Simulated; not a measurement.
**SiH₅ (doublet): inputs that go wrong at distance Si1–H5 along a hydrogen transfer = 1.528 Å**

2 inputs are run for SiH₅ (doublet) as typed; the log has to tell whether the result can be used and what must change.

Computed with an electronic-structure code, Gaussian basis. Level: the settings change from run to run.

### Step 1. What is computed

The geometry derives from fragments relaxed apart (PBE0/def2-TZVP) and kept rigid, so it is no stationary point. A hydrogen atom is moved between rigid fragments.

6 atoms, charge 0, spin multiplicity 2.

Atoms are counted from 1 here; the program's logs count them from 0.

Bond lengths: Si1–H2 1.485 Å, Si1–H3 1.485 Å, Si1–H4 1.485 Å, Si1–H5 1.528 Å. Angles: H2–Si1–H3 109.5°, H2–Si1–H4 109.5°, H2–Si1–H5 109.5°, H3–Si1–H4 109.5°, H3–Si1–H5 109.5°, H4–Si1–H5 109.5°.

### Step 2. Input 1

in.yaml

```yaml
crystal:
  periodic: [false, false, false]
  atoms:
    - {symbol: Si, position_ang: [-0.078303, 0.000000, 0.000000]}
    - {symbol: H, position_ang: [-0.573175, 1.399708, 0.000000]}
    - {symbol: H, position_ang: [-0.573175, -0.699854, 1.212183]}
    - {symbol: H, position_ang: [-0.573175, -0.699854, -1.212183]}
    - {symbol: H, position_ang: [1.449697, 0.000000, 0.000000]}
    - {symbol: H, position_ang: [2.451697, 0.000000, 0.000000]}
basis:
  gaussian: {orbitals: cc-pVDZ}
magnetization: {spin_polarized: false, initial_magnetization: 1}
correlation: {method: sc_nevpt2, electrons: outside_noble_gas, active_space: {window: {electrons: 1, orbitals: 7}}}
output: {forces: true}
```

Launch:

```bash
$ dft run in.yaml --threads 1 --pin off --events-out ev --progress --plain --max-ram 2393MiB
```

What it wrote:

```text
Functional definition: HF
  name "HF"
  cite "Fock, Z. Phys. 61, 126 (1930) doi:10.1007/BF01340294"
  parent pbe
  exchange = exact_x
  correlation = 0
397 factors; integrals over basis functions are off by at most 1.1e-3 eV
mean field evaluation 1: about -7936.9149 eV, gradient 9.8e0 eV
mean field evaluation 2: about -7936.9347 eV, gradient 9.9e0 eV
mean field evaluation 4: about -7937.7448 eV, gradient 9.4e-1 eV
mean field evaluation 8: about -7937.7690 eV, gradient 1.7e-1 eV
mean field -7937.76996446 eV, -291.7076657803 hartree, gradient 5.8e-6 eV, S^2 0.750000; 0 other end points of the search recorded, 0 dependent functions left out
reference -7937.76996446 eV, -291.7076657803 hartree; 10, 9 occupied and 33, 34 virtual orbitals, 397 factors
state -7937.76996446 eV, -291.7076657803 hartree
state -7937.76996446 eV, -291.7076657803 hartree; corrected -7941.30888849 eV, -291.8377188396 hartree
WARN: 6 active orbitals are nearly empty or full. The corrections depend on them more than the energy does, and are more stable in an active space without them
the calculation of the forces begins
Error: an active orbital is full or empty, and SC-NEVPT2 has no forces then: leave it out of the active space
```

It took 0.54 s on 1 thread of Intel Xeon Platinum 8488C, shared host.

**Diagnosis.** The run stopped with an error. It says: «an active orbital is full or empty, and SC-NEVPT2 has no forces then: leave it out of the active space». Cure: drop the forces, or choose an active space whose orbitals are all partly filled.

### Step 3. Input 2

in.yaml

```yaml
crystal:
  periodic: [false, false, false]
  atoms:
    - {symbol: Si, position_ang: [-0.041438, 0.000000, 0.000000]}
    - {symbol: H, position_ang: [-0.303324, 0.740725, 0.000000]}
    - {symbol: H, position_ang: [-0.303324, -0.370363, 0.641487]}
    - {symbol: H, position_ang: [-0.303324, -0.370363, -0.641487]}
    - {symbol: H, position_ang: [0.767180, 0.000000, 0.000000]}
    - {symbol: H, position_ang: [1.297438, 0.000000, 0.000000]}
basis:
  gaussian: {orbitals: "6-31++G**", fitting: {mean_field: def2-universal-jkfit}}
magnetization: {spin_polarized: true, initial_magnetization: 1}
hamiltonian: {xc: {name: PBE}}
correlation: {method: bccd, electrons: valence}
scf: {omitted_lower_state_checks: [cluster_reference]}
```

Same command.

What it wrote:

```text
Functional definition: PBE
  name "PBE"
  cite "Perdew, Burke & Ernzerhof, Phys. Rev. Lett. 77, 3865 (1996) doi:10.1103/PhysRevLett.77.3865"
  parent pbe
  parameter kappa = 0.804
  parameter beta = 0.06672455060314922
  exchange = pbe_x(kappa = kappa, mu = beta*pi^2/3)
  correlation = pbe_c(beta = beta)
these checks for a lower state are left out or cut short: cluster_reference
218 factors; integrals over basis functions are off by at most 7.4e-2 eV
mean field evaluation 1: about -7875.2223 eV, gradient 4.0e1 eV
mean field evaluation 2: about -7875.2192 eV, gradient 4.0e1 eV
mean field evaluation 4: about -7884.8535 eV, gradient 2.8e0 eV
mean field evaluation 8: about -7884.9433 eV, gradient 7.7e-2 eV
mean field evaluation 16: about -7884.9434 eV, gradient 2.8e-5 eV
mean field evaluation 32: about -7884.9434 eV, gradient 1.5e-6 eV
mean field evaluation 64: about -7884.9429 eV, gradient 1.7e-1 eV
mean field evaluation 96: about -7868.7235 eV, gradient 2.3e1 eV
mean field evaluation 128: about -7884.8871 eV, gradient 1.8e0 eV
mean field -7884.94335368 eV, -289.7663236411 hartree, gradient 3.1e-6 eV, S^2 0.750285; 10 other end points of the search recorded, 0 dependent functions left out
5 core orbitals not correlated: weight in the atoms' cores, before any rotation towards them, 0.998 or more for the frozen orbitals, at most 0.000 for the correlated occupied ones
reference -7870.40016351 eV, -289.2318712603 hartree; 5, 4 occupied and 43, 44 virtual orbitals, 218 factors
second order -4.15168309 eV of doubles, -0.24433596 eV of singles
cycle   1  -5.08564345 eV  change   -6.9e-1 eV  update   7.4e-2
cycle   2  -5.33581038 eV  change   -2.5e-1 eV  update   5.5e-2
cycle   3  -5.39402031 eV  change   -5.8e-2 eV  update   4.0e-2
cycle   4  -5.37789278 eV  change    1.6e-2 eV  update   2.0e-2
cycle   5  -5.36824081 eV  change    9.7e-3 eV  update   8.9e-3
cycle   6  -5.36673028 eV  change    1.5e-3 eV  update   2.6e-3
cycle   7  -5.36722611 eV  change   -5.0e-4 eV  update   1.4e-3
cycle   8  -5.36892530 eV  change   -1.7e-3 eV  update   8.0e-4
cycle   9  -5.36850480 eV  change    4.2e-4 eV  update   4.1e-4
cycle  10  -5.36835843 eV  change    1.5e-4 eV  update   1.4e-4
cycle  11  -5.36843230 eV  change   -7.4e-5 eV  update   7.1e-5
cycle  12  -5.36844578 eV  change   -1.3e-5 eV  update   3.5e-5
cycle  13  -5.36846373 eV  change   -1.8e-5 eV  update   1.2e-5
cycle  14  -5.36846198 eV  change    1.7e-6 eV  update   3.2e-6
Total energy: -7875.76862549 eV, -289.4291585992 hartree
Checks for a lower state left out: cluster_reference
```

It took 7 s on 1 thread of Intel Xeon Platinum 8488C, shared host.

Diagnosis: The run converged, which proves nothing about the input. The coordinates are scaled by the bohr-ångström factor. The shortest distance is 0.53 Å, against 1.00 Å in the geometry of step 1. Its energy belongs to another geometry. To mend it, restore the coordinates in ångström.

### Step 4. Summary

| input | level | ended | cause | time |
| --- | --- | --- | --- | --- |
| 1 | NEVPT2(1,7)/cc-pVDZ | stopped by an error | an active orbital is full or empty, and SC-NEVPT2 has no forces then: leave it out of the active space | 0.54 s |
| 2 | BCCD/6-31++G** | converged | the coordinates are scaled by the bohr-ångström factor | 7 s |

1 stopped by an error, 1 converged. The input that converges on a wrong geometry or spin is the dangerous one: no error points at it, so geometry and ⟨S²⟩ have to be checked.
